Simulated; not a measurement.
AlNi (CsCl type): measured values beside static-lattice DFT from the program (plane waves, PAW), each functional on its own relaxed cell.

Basis and source of the measured values:
- a, V: static lattice; 0 K; as given in H. Levämäki, M. P. J. Punkkinen, K. Kokko et al., Physical Review B (2014), arXiv:1402.3671
- B₀: room temperature; as given in arXiv:1910.09660
- ΔH_f: room temperature; 298 K; as given in Amanda Wang, Ryan Kingsbury, Matthew McDermott et al., Scientific Reports (2021), doi:10.1038/s41598-021-94550-5

```
quantity        measured  PBEsol  r²SCAN
--------------  --------  ------  ------
a (Å)              2.882   2.862     [?]
V (Å³/atom)        11.97   11.73     [?]
B₀ (GPa)             156     173     [?]
ΔH_f (eV/atom)     -0.64   -0.67     [?]
```

Question: Some entries are withheld; supply them.

Answer: 
- a (Å), r²SCAN: 2.863
- V (Å³/atom), r²SCAN: 11.74
- B₀ (GPa), r²SCAN: 176
- ΔH_f (eV/atom), r²SCAN: -0.68

Errors where the measurement is reduced to the static lattice: a: PBEsol -0.7 %, r²SCAN -0.6 %; V: PBEsol -2.0 %, r²SCAN -1.9 %.

Where the basis is not the static lattice, differences also hold thermal and zero-point effects, which the calculations leave out.

Began spin-polarised and lost the moments: AlNi, CsCl type with PBEsol; AlNi, CsCl type with r²SCAN. All cells were relaxed under the symmetry of their starts (and spin orders); stability against distortions was not tested throughout.

Potentials: the later of the program's two PAW sets.

The program is a plane-wave DFT code.

Formation energies count from the lowest solids of the elements computed at the same level, not from gases.
